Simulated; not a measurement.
**SiNO (quartet): PBE, BLYP, r2SCAN, B97M-V, PBE0, B3LYP over vertical spin and charge gaps, def2-QZVPP**

Aim: run SiNO (quartet) with these functionals over vertical spin and charge gaps, and hold them against the top wave-function level at the same points.

Program: an electronic-structure code, Gaussian basis. Level of theory: def2-QZVPP, all electrons in the functionals. These are calculated values, not measurements.

To be run: PBE, BLYP, r2SCAN, B97M-V, PBE0, B3LYP, at charge 0, quartet; charge 0, doublet; charge 0, sextet; charge 1, triplet; charge 1, quintet.

## (1) The geometry

The geometry is a PBE0/def2-TZVP stationary point (not a proven minimum).

3 atoms, charge 0, spin multiplicity 4.

Atoms are counted from 1 here; the program's logs count them from 0.

Bond lengths: N1–O2 1.289 Å, O2–Si3 1.710 Å. Angles: N1–O2–Si3 128.1°.

Coordinates:

```
atom   x (Å)    y (Å)    z (Å)
  N1  0.0000  -0.2948   1.5973
  O2  0.0000   0.4274   0.5298
 Si3  0.0000  -0.0965  -1.0984
```

No dispersion term is added; B97M-V holds VV10 nonlocal correlation. B3LYP takes the VWN-RPA correlation.

The geometry shown and the zero of energy belong to the point charge 0, quartet. The yardstick, UCCSD(T), and other wave-function levels (R restricted, U unrestricted, valence and pair active spaces) come from earlier runs.

## (2) PBE, charge 0, quartet

Contents of in.yaml:

```yaml
crystal:
  periodic: [false, false, false]
  atoms:
    - {symbol: N, position_ang: [0.000000, -0.294753, 1.597255]}
    - {symbol: O, position_ang: [0.000000, 0.427443, 0.529787]}
    - {symbol: Si, position_ang: [0.000000, -0.096502, -1.098380]}
basis:
  gaussian: {orbitals: "def2-QZVPP.json"}
magnetization: {spin_polarized: true, initial_magnetization: 3}
hamiltonian: {xc: {name: PBE}}
output: {orbitals: {seedname: orbitals}}
```

Command:

```bash
dft run in.yaml --threads 1 --pin off --events-out ev --progress --plain --max-ram 2393MiB
```

The log of the run (excerpt; [...] marks lines left out):

```text
Functional definition: PBE
  name "PBE"
  cite "Perdew, Burke & Ernzerhof, Phys. Rev. Lett. 77, 3865 (1996) doi:10.1103/PhysRevLett.77.3865"
  parent pbe
[...]
702 factors; their error is unknown
[...]
mean field -11404.32712231 eV, -419.1012916144 hartree, gradient 2.7e-5 eV, S^2 3.762355; 4 other end points of the search recorded, 0 dependent functions left out
reference -11404.32716175 eV, -419.1012930638 hartree; 16, 13 occupied and 168, 171 virtual orbitals, 702 factors
Total energy: -11404.32716175 eV, -419.1012930638 hartree
```

Wall time 11 s (1 thread of Arm Neoverse V1, shared host); peak memory 0.31 GiB.

From the report: ⟨S²⟩ of the determinant 3.762 (pure quartet: 3.75).

## (3) PBE, charge 0, doublet

Changes to in.yaml since step 2:

```diff
@@ -8,3 +8,3 @@
   gaussian: {orbitals: "def2-QZVPP.json"}
-magnetization: {spin_polarized: true, initial_magnetization: 3}
+magnetization: {spin_polarized: true, initial_magnetization: 1}
 hamiltonian: {xc: {name: PBE}}
```

Same command.

The log of the run (excerpt; [...] marks lines left out):

```text
Functional definition: PBE
  name "PBE"
  cite "Perdew, Burke & Ernzerhof, Phys. Rev. Lett. 77, 3865 (1996) doi:10.1103/PhysRevLett.77.3865"
  parent pbe
[...]
702 factors; their error is unknown
[...]
mean field -11404.24370433 eV, -419.0982260599 hartree, gradient 9.4e-6 eV, S^2 1.570704; 16 other end points of the search recorded, 0 dependent functions left out
reference -11404.24374217 eV, -419.0982274507 hartree; 15, 14 occupied and 169, 170 virtual orbitals, 702 factors
Total energy: -11404.24374217 eV, -419.0982274507 hartree
```

It took 48 s on 1 thread of Arm Neoverse V1, shared host; peak memory 0.4 GiB.

From the report: ⟨S²⟩ of the determinant 1.571 (pure doublet: 0.75). The determinant is far from a pure spin state, so its energy mixes those of several spin states (harmless only where they are near-degenerate, as at dissociation).

From charge 0, quartet: +1.9 kcal/mol.

## (4) PBE, charge 0, sextet

Changes to in.yaml since step 3:

```diff
@@ -8,3 +8,3 @@
   gaussian: {orbitals: "def2-QZVPP.json"}
-magnetization: {spin_polarized: true, initial_magnetization: 1}
+magnetization: {spin_polarized: true, initial_magnetization: 5}
 hamiltonian: {xc: {name: PBE}}
```

Launched as before.

The log of the run (excerpt; [...] marks lines left out):

```text
Functional definition: PBE
  name "PBE"
  cite "Perdew, Burke & Ernzerhof, Phys. Rev. Lett. 77, 3865 (1996) doi:10.1103/PhysRevLett.77.3865"
  parent pbe
[...]
702 factors; their error is unknown
[...]
mean field -11400.48386614 eV, -418.9600545552 hartree, gradient 5.6e-5 eV, S^2 8.755637; 0 other end points of the search recorded, 0 dependent functions left out
reference -11400.48390642 eV, -418.9600560354 hartree; 17, 12 occupied and 167, 172 virtual orbitals, 702 factors
Total energy: -11400.48390642 eV, -418.9600560354 hartree
```

Wall time 3.9 s (1 thread of Arm Neoverse V1, shared host).

From the report: ⟨S²⟩ of the determinant 8.756 (pure sextet: 8.75).

From charge 0, quartet: +88.6 kcal/mol.

## (5) PBE, charge 1, triplet

Changes to in.yaml since step 4:

```diff
@@ -8,3 +8,4 @@
   gaussian: {orbitals: "def2-QZVPP.json"}
-magnetization: {spin_polarized: true, initial_magnetization: 5}
+total_charge: 1
+magnetization: {spin_polarized: true, initial_magnetization: 2}
 hamiltonian: {xc: {name: PBE}}
```

The command is unchanged.

The log of the run (excerpt; [...] marks lines left out):

```text
Functional definition: PBE
  name "PBE"
  cite "Perdew, Burke & Ernzerhof, Phys. Rev. Lett. 77, 3865 (1996) doi:10.1103/PhysRevLett.77.3865"
  parent pbe
[...]
702 factors; their error is unknown
[...]
mean field -11396.53553827 eV, -418.8149561823 hartree, gradient 3.6e-5 eV, S^2 2.010520; 7 other end points of the search recorded, 0 dependent functions left out
reference -11396.53557369 eV, -418.8149574840 hartree; 15, 13 occupied and 169, 171 virtual orbitals, 702 factors
Total energy: -11396.53557369 eV, -418.8149574840 hartree
```

It took 19 s on 1 thread of Arm Neoverse V1, shared host; peak memory 0.33 GiB.

From the report: ⟨S²⟩ of the determinant 2.011 (pure triplet: 2.00).

From charge 0, quartet: +179.7 kcal/mol.

## (6) PBE, charge 1, quintet

Changes to in.yaml since step 5:

```diff
@@ -9,3 +9,3 @@
 total_charge: 1
-magnetization: {spin_polarized: true, initial_magnetization: 2}
+magnetization: {spin_polarized: true, initial_magnetization: 4}
 hamiltonian: {xc: {name: PBE}}
```

Same command.

The log of the run (excerpt; [...] marks lines left out):

```text
Functional definition: PBE
  name "PBE"
  cite "Perdew, Burke & Ernzerhof, Phys. Rev. Lett. 77, 3865 (1996) doi:10.1103/PhysRevLett.77.3865"
  parent pbe
[...]
702 factors; their error is unknown
[...]
mean field -11392.60882556 eV, -418.6706521518 hartree, gradient 1.2e-5 eV, S^2 6.013245; 6 other end points of the search recorded, 0 dependent functions left out
reference -11392.60886849 eV, -418.6706537295 hartree; 16, 12 occupied and 168, 172 virtual orbitals, 702 factors
Total energy: -11392.60886849 eV, -418.6706537295 hartree
```

It took 19 s on 1 thread of Arm Neoverse V1, shared host; peak memory 0.36 GiB.

From the report: ⟨S²⟩ of the determinant 6.013 (pure quintet: 6.00).

From charge 0, quartet: +270.2 kcal/mol.

## (7) BLYP, charge 0, quartet

Changes to in.yaml since step 6:

```diff
@@ -8,5 +8,3 @@
   gaussian: {orbitals: "def2-QZVPP.json"}
-total_charge: 1
-magnetization: {spin_polarized: true, initial_magnetization: 4}
-hamiltonian: {xc: {name: PBE}}
-output: {orbitals: {seedname: orbitals}}
+magnetization: {spin_polarized: true, initial_magnetization: 3}
+hamiltonian: {xc: {name: BLYP}}
```

Same command.

The log of the run (excerpt; [...] marks lines left out):

```text
Functional definition: BLYP
  name "BLYP"
  cite "Becke, Phys. Rev. A 38, 3098 (1988) doi:10.1103/PhysRevA.38.3098"
  cite "Lee, Yang & Parr, Phys. Rev. B 37, 785 (1988) doi:10.1103/PhysRevB.37.785"
[...]
702 factors; their error is unknown
[...]
mean field -11411.86541471 eV, -419.3783187504 hartree, gradient 3.0e-5 eV, S^2 3.760036; 4 other end points of the search recorded, 0 dependent functions left out
reference -11411.86569253 eV, -419.3783289602 hartree; 16, 13 occupied and 168, 171 virtual orbitals, 702 factors
Total energy: -11411.86569253 eV, -419.3783289602 hartree
```

Run time: 10 s. Hardware: 1 thread of Arm Neoverse V1, shared host; peak memory 0.31 GiB.

From the report: ⟨S²⟩ of the determinant 3.760 (pure quartet: 3.75).

## (8) BLYP, charge 0, doublet

Changes to in.yaml since step 7:

```diff
@@ -8,3 +8,3 @@
   gaussian: {orbitals: "def2-QZVPP.json"}
-magnetization: {spin_polarized: true, initial_magnetization: 3}
+magnetization: {spin_polarized: true, initial_magnetization: 1}
 hamiltonian: {xc: {name: BLYP}}
```

Same command.

The log of the run (excerpt; [...] marks lines left out):

```text
Functional definition: BLYP
  name "BLYP"
  cite "Becke, Phys. Rev. A 38, 3098 (1988) doi:10.1103/PhysRevA.38.3098"
  cite "Lee, Yang & Parr, Phys. Rev. B 37, 785 (1988) doi:10.1103/PhysRevB.37.785"
[...]
702 factors; their error is unknown
[...]
mean field -11411.82892541 eV, -419.3769777932 hartree, gradient 7.7e-6 eV, S^2 1.481430; 19 other end points of the search recorded, 0 dependent functions left out
reference -11411.82920282 eV, -419.3769879882 hartree; 15, 14 occupied and 169, 170 virtual orbitals, 702 factors
Total energy: -11411.82920282 eV, -419.3769879882 hartree
```

It took 64 s on 1 thread of Arm Neoverse V1, shared host; peak memory 0.41 GiB.

From the report: ⟨S²⟩ of the determinant 1.481 (pure doublet: 0.75). The determinant is far from a pure spin state, so its energy mixes those of several spin states (harmless only where they are near-degenerate, as at dissociation).

From charge 0, quartet: +0.8 kcal/mol.

## (9) BLYP, charge 0, sextet

Changes to in.yaml since step 8:

```diff
@@ -8,3 +8,3 @@
   gaussian: {orbitals: "def2-QZVPP.json"}
-magnetization: {spin_polarized: true, initial_magnetization: 1}
+magnetization: {spin_polarized: true, initial_magnetization: 5}
 hamiltonian: {xc: {name: BLYP}}
```

Launched as before.

The log of the run (excerpt; [...] marks lines left out):

```text
Functional definition: BLYP
  name "BLYP"
  cite "Becke, Phys. Rev. A 38, 3098 (1988) doi:10.1103/PhysRevA.38.3098"
  cite "Lee, Yang & Parr, Phys. Rev. B 37, 785 (1988) doi:10.1103/PhysRevB.37.785"
[...]
702 factors; their error is unknown
[...]
mean field -11407.72030620 eV, -419.2259888224 hartree, gradient 6.1e-5 eV, S^2 8.756208; 0 other end points of the search recorded, 0 dependent functions left out
reference -11407.72057651 eV, -419.2259987561 hartree; 17, 12 occupied and 167, 172 virtual orbitals, 702 factors
Total energy: -11407.72057651 eV, -419.2259987561 hartree
```

Run time: 3.8 s. Hardware: 1 thread of Arm Neoverse V1, shared host.

From the report: ⟨S²⟩ of the determinant 8.756 (pure sextet: 8.75).

From charge 0, quartet: +95.6 kcal/mol.

## (10) BLYP, charge 1, triplet

Changes to in.yaml since step 9:

```diff
@@ -8,3 +8,4 @@
   gaussian: {orbitals: "def2-QZVPP.json"}
-magnetization: {spin_polarized: true, initial_magnetization: 5}
+total_charge: 1
+magnetization: {spin_polarized: true, initial_magnetization: 2}
 hamiltonian: {xc: {name: BLYP}}
```

The command is unchanged.

The log of the run (excerpt; [...] marks lines left out):

```text
Functional definition: BLYP
  name "BLYP"
  cite "Becke, Phys. Rev. A 38, 3098 (1988) doi:10.1103/PhysRevA.38.3098"
  cite "Lee, Yang & Parr, Phys. Rev. B 37, 785 (1988) doi:10.1103/PhysRevB.37.785"
[...]
702 factors; their error is unknown
[...]
mean field -11404.27364534 eV, -419.0993263718 hartree, gradient 4.2e-5 eV, S^2 2.008813; 8 other end points of the search recorded, 0 dependent functions left out
reference -11404.27390916 eV, -419.0993360673 hartree; 15, 13 occupied and 169, 171 virtual orbitals, 702 factors
Total energy: -11404.27390916 eV, -419.0993360673 hartree
```

It took 23 s on 1 thread of Arm Neoverse V1, shared host; peak memory 0.35 GiB.

From the report: ⟨S²⟩ of the determinant 2.009 (pure triplet: 2.00).

From charge 0, quartet: +175.1 kcal/mol.

## (11) BLYP, charge 1, quintet

Changes to in.yaml since step 10:

```diff
@@ -9,3 +9,3 @@
 total_charge: 1
-magnetization: {spin_polarized: true, initial_magnetization: 2}
+magnetization: {spin_polarized: true, initial_magnetization: 4}
 hamiltonian: {xc: {name: BLYP}}
```

Same command.

The log of the run (excerpt; [...] marks lines left out):

```text
Functional definition: BLYP
  name "BLYP"
  cite "Becke, Phys. Rev. A 38, 3098 (1988) doi:10.1103/PhysRevA.38.3098"
  cite "Lee, Yang & Parr, Phys. Rev. B 37, 785 (1988) doi:10.1103/PhysRevB.37.785"
[...]
702 factors; their error is unknown
[...]
mean field -11400.08210628 eV, -418.9452901527 hartree, gradient 2.5e-5 eV, S^2 6.010265; 8 other end points of the search recorded, 0 dependent functions left out
reference -11400.08238012 eV, -418.9453002161 hartree; 16, 12 occupied and 168, 172 virtual orbitals, 702 factors
Total energy: -11400.08238012 eV, -418.9453002161 hartree
```

Run time: 20 s. Hardware: 1 thread of Arm Neoverse V1, shared host; peak memory 0.35 GiB.

From the report: ⟨S²⟩ of the determinant 6.010 (pure quintet: 6.00).

From charge 0, quartet: +271.7 kcal/mol.

## (12) r2SCAN, charge 0, quartet

Changes to in.yaml since step 11:

```diff
@@ -8,4 +8,3 @@
   gaussian: {orbitals: "def2-QZVPP.json"}
-total_charge: 1
-magnetization: {spin_polarized: true, initial_magnetization: 4}
-hamiltonian: {xc: {name: BLYP}}
+magnetization: {spin_polarized: true, initial_magnetization: 3}
+hamiltonian: {xc: {name: r2SCAN}}
```

Same command.

The log of the run (excerpt; [...] marks lines left out):

```text
Functional definition: r2SCAN
  name "r2SCAN"
  cite "Furness, Kaplan, Ning, Perdew & Sun, J. Phys. Chem. Lett. 11, 8208 (2020) doi:10.1021/acs.jpclett.0c02405"
  cite "Furness, Kaplan, Ning, Perdew & Sun, J. Phys. Chem. Lett. 11, 9248 (2020) doi:10.1021/acs.jpclett.0c03077"
  parent r2scan
[...]
702 factors; their error is unknown
[...]
mean field -11409.44438825 eV, -419.2893476689 hartree, gradient 1.6e-5 eV, S^2 3.775406; 4 other end points of the search recorded, 0 dependent functions left out
reference -11409.44440337 eV, -419.2893482247 hartree; 16, 13 occupied and 168, 171 virtual orbitals, 702 factors
Total energy: -11409.44440337 eV, -419.2893482247 hartree
```

It took 22 s on 1 thread of Arm Neoverse V1, shared host; peak memory 0.35 GiB.

From the report: ⟨S²⟩ of the determinant 3.775 (pure quartet: 3.75).

## (13) r2SCAN, charge 0, doublet

Changes to in.yaml since step 12:

```diff
@@ -8,3 +8,3 @@
   gaussian: {orbitals: "def2-QZVPP.json"}
-magnetization: {spin_polarized: true, initial_magnetization: 3}
+magnetization: {spin_polarized: true, initial_magnetization: 1}
 hamiltonian: {xc: {name: r2SCAN}}
```

Launched as before.

The log of the run (excerpt; [...] marks lines left out):

```text
Functional definition: r2SCAN
  name "r2SCAN"
  cite "Furness, Kaplan, Ning, Perdew & Sun, J. Phys. Chem. Lett. 11, 8208 (2020) doi:10.1021/acs.jpclett.0c02405"
  cite "Furness, Kaplan, Ning, Perdew & Sun, J. Phys. Chem. Lett. 11, 9248 (2020) doi:10.1021/acs.jpclett.0c03077"
  parent r2scan
[...]
702 factors; their error is unknown
[...]
mean field -11409.36244013 eV, -419.2863361310 hartree, gradient 3.2e-6 eV, S^2 1.771985; 9 other end points of the search recorded, 0 dependent functions left out
reference -11409.36245515 eV, -419.2863366833 hartree; 15, 14 occupied and 169, 170 virtual orbitals, 702 factors
Total energy: -11409.36245515 eV, -419.2863366833 hartree
```

Run time: 72 s. Hardware: 1 thread of Arm Neoverse V1, shared host; peak memory 0.43 GiB.

From the report: ⟨S²⟩ of the determinant 1.772 (pure doublet: 0.75). The determinant is far from a pure spin state, so its energy mixes those of several spin states (harmless only where they are near-degenerate, as at dissociation).

From charge 0, quartet: +1.9 kcal/mol.

## (14) r2SCAN, charge 0, sextet

Changes to in.yaml since step 13:

```diff
@@ -8,3 +8,3 @@
   gaussian: {orbitals: "def2-QZVPP.json"}
-magnetization: {spin_polarized: true, initial_magnetization: 1}
+magnetization: {spin_polarized: true, initial_magnetization: 5}
 hamiltonian: {xc: {name: r2SCAN}}
```

Same command.

The log of the run (excerpt; [...] marks lines left out):

```text
Functional definition: r2SCAN
  name "r2SCAN"
  cite "Furness, Kaplan, Ning, Perdew & Sun, J. Phys. Chem. Lett. 11, 8208 (2020) doi:10.1021/acs.jpclett.0c02405"
  cite "Furness, Kaplan, Ning, Perdew & Sun, J. Phys. Chem. Lett. 11, 9248 (2020) doi:10.1021/acs.jpclett.0c03077"
  parent r2scan
[...]
702 factors; their error is unknown
[...]
mean field -11406.04792616 eV, -419.1645299894 hartree, gradient 3.2e-5 eV, S^2 8.762442; 0 other end points of the search recorded, 0 dependent functions left out
reference -11406.04794167 eV, -419.1645305593 hartree; 17, 12 occupied and 167, 172 virtual orbitals, 702 factors
Total energy: -11406.04794167 eV, -419.1645305593 hartree
```

It took 9.5 s on 1 thread of Arm Neoverse V1, shared host.

From the report: ⟨S²⟩ of the determinant 8.762 (pure sextet: 8.75).

From charge 0, quartet: +78.3 kcal/mol.

## (15) r2SCAN, charge 1, triplet

Changes to in.yaml since step 14:

```diff
@@ -8,3 +8,4 @@
   gaussian: {orbitals: "def2-QZVPP.json"}
-magnetization: {spin_polarized: true, initial_magnetization: 5}
+total_charge: 1
+magnetization: {spin_polarized: true, initial_magnetization: 2}
 hamiltonian: {xc: {name: r2SCAN}}
```

The command is unchanged.

The log of the run (excerpt; [...] marks lines left out):

```text
Functional definition: r2SCAN
  name "r2SCAN"
  cite "Furness, Kaplan, Ning, Perdew & Sun, J. Phys. Chem. Lett. 11, 8208 (2020) doi:10.1021/acs.jpclett.0c02405"
  cite "Furness, Kaplan, Ning, Perdew & Sun, J. Phys. Chem. Lett. 11, 9248 (2020) doi:10.1021/acs.jpclett.0c03077"
  parent r2scan
[...]
702 factors; their error is unknown
[...]
mean field -11401.52632446 eV, -418.9983641919 hartree, gradient 8.6e-5 eV, S^2 2.020726; 1 other end points of the search recorded, 0 dependent functions left out
reference -11401.52633698 eV, -418.9983646518 hartree; 15, 13 occupied and 169, 171 virtual orbitals, 702 factors
Total energy: -11401.52633698 eV, -418.9983646518 hartree
```

Wall time 17 s (1 thread of Arm Neoverse V1, shared host); peak memory 0.33 GiB.

From the report: ⟨S²⟩ of the determinant 2.021 (pure triplet: 2.00).

From charge 0, quartet: +182.6 kcal/mol.

## (16) r2SCAN, charge 1, quintet

Changes to in.yaml since step 15:

```diff
@@ -9,3 +9,3 @@
 total_charge: 1
-magnetization: {spin_polarized: true, initial_magnetization: 2}
+magnetization: {spin_polarized: true, initial_magnetization: 4}
 hamiltonian: {xc: {name: r2SCAN}}
```

Same command.

The log of the run (excerpt; [...] marks lines left out):

```text
Functional definition: r2SCAN
  name "r2SCAN"
  cite "Furness, Kaplan, Ning, Perdew & Sun, J. Phys. Chem. Lett. 11, 8208 (2020) doi:10.1021/acs.jpclett.0c02405"
  cite "Furness, Kaplan, Ning, Perdew & Sun, J. Phys. Chem. Lett. 11, 9248 (2020) doi:10.1021/acs.jpclett.0c03077"
  parent r2scan
[...]
702 factors; their error is unknown
[...]
mean field -11397.92802115 eV, -418.8661289843 hartree, gradient 3.6e-5 eV, S^2 6.028232; 3 other end points of the search recorded, 0 dependent functions left out
reference -11397.92803663 eV, -418.8661295529 hartree; 16, 12 occupied and 168, 172 virtual orbitals, 702 factors
Total energy: -11397.92803663 eV, -418.8661295529 hartree
```

Run time: 21 s. Hardware: 1 thread of Arm Neoverse V1, shared host; peak memory 0.35 GiB.

From the report: ⟨S²⟩ of the determinant 6.028 (pure quintet: 6.00).

From charge 0, quartet: +265.6 kcal/mol.

## (17) B97M-V, charge 0, quartet

Changes to in.yaml since step 16:

```diff
@@ -8,4 +8,3 @@
   gaussian: {orbitals: "def2-QZVPP.json"}
-total_charge: 1
-magnetization: {spin_polarized: true, initial_magnetization: 4}
-hamiltonian: {xc: {name: r2SCAN}}
+magnetization: {spin_polarized: true, initial_magnetization: 3}
+hamiltonian: {xc: {name: B97M-V}}
```

Launched as before.

The log of the run (excerpt; [...] marks lines left out):

```text
Functional definition: B97M-V
  name "B97M-V"
  cite "Mardirossian & Head-Gordon, J. Chem. Phys. 142, 074111 (2015) doi:10.1063/1.4907719"
  cite "Becke, J. Chem. Phys. 107, 8554 (1997) doi:10.1063/1.475007"
  cite "Vydrov & Van Voorhis, J. Chem. Phys. 133, 244103 (2010) doi:10.1063/1.3521275"
  # Of w^i u^j: cxij and so on, Table III.
[...]
  gx(w, u) = cx00 + cx01*u + cx02*u^2 + (cx10 + cx11*u)*w
[...]
  gos(w, u) = cos00 + cos01*u + cos03*u^3 + cos10*w + cos32*w^3*u^2
[...]
      + integral(e_c_pw_mod_opposite_spin*gos(b97_w_opposite, b97_u_opposite)) + vv10(b, c)
702 factors; their error is unknown
[...]
mean field -11408.78304030 eV, -419.2650435800 hartree, gradient 1.1e-5 eV, S^2 3.767818; 4 other end points of the search recorded, 0 dependent functions left out
reference -11408.78309453 eV, -419.2650455729 hartree; 16, 13 occupied and 168, 171 virtual orbitals, 702 factors
Total energy: -11408.78309453 eV, -419.2650455729 hartree
```

Wall time 34 s (1 thread of Arm Neoverse V1, shared host); peak memory 0.41 GiB.

From the report: ⟨S²⟩ of the determinant 3.768 (pure quartet: 3.75).

## (18) B97M-V, charge 0, doublet

Changes to in.yaml since step 17:

```diff
@@ -8,3 +8,3 @@
   gaussian: {orbitals: "def2-QZVPP.json"}
-magnetization: {spin_polarized: true, initial_magnetization: 3}
+magnetization: {spin_polarized: true, initial_magnetization: 1}
 hamiltonian: {xc: {name: B97M-V}}
```

Launched as before.

The log of the run (excerpt; [...] marks lines left out):

```text
Functional definition: B97M-V
  name "B97M-V"
  cite "Mardirossian & Head-Gordon, J. Chem. Phys. 142, 074111 (2015) doi:10.1063/1.4907719"
  cite "Becke, J. Chem. Phys. 107, 8554 (1997) doi:10.1063/1.475007"
  cite "Vydrov & Van Voorhis, J. Chem. Phys. 133, 244103 (2010) doi:10.1063/1.3521275"
  # Of w^i u^j: cxij and so on, Table III.
[...]
  gx(w, u) = cx00 + cx01*u + cx02*u^2 + (cx10 + cx11*u)*w
[...]
  gos(w, u) = cos00 + cos01*u + cos03*u^3 + cos10*w + cos32*w^3*u^2
[...]
      + integral(e_c_pw_mod_opposite_spin*gos(b97_w_opposite, b97_u_opposite)) + vv10(b, c)
702 factors; their error is unknown
[...]
mean field -11408.63965206 eV, -419.2597741595 hartree, gradient 4.0e-6 eV, S^2 1.762366; 11 other end points of the search recorded, 0 dependent functions left out
reference -11408.63970479 eV, -419.2597760974 hartree; 15, 14 occupied and 169, 170 virtual orbitals, 702 factors
Total energy: -11408.63970479 eV, -419.2597760974 hartree
```

It took 2.6 min on 1 thread of Arm Neoverse V1, shared host; peak memory 0.53 GiB.

From the report: ⟨S²⟩ of the determinant 1.762 (pure doublet: 0.75). The determinant is far from a pure spin state, so its energy mixes those of several spin states (harmless only where they are near-degenerate, as at dissociation).

From charge 0, quartet: +3.3 kcal/mol.

(Part 1 of 2 ends here.)
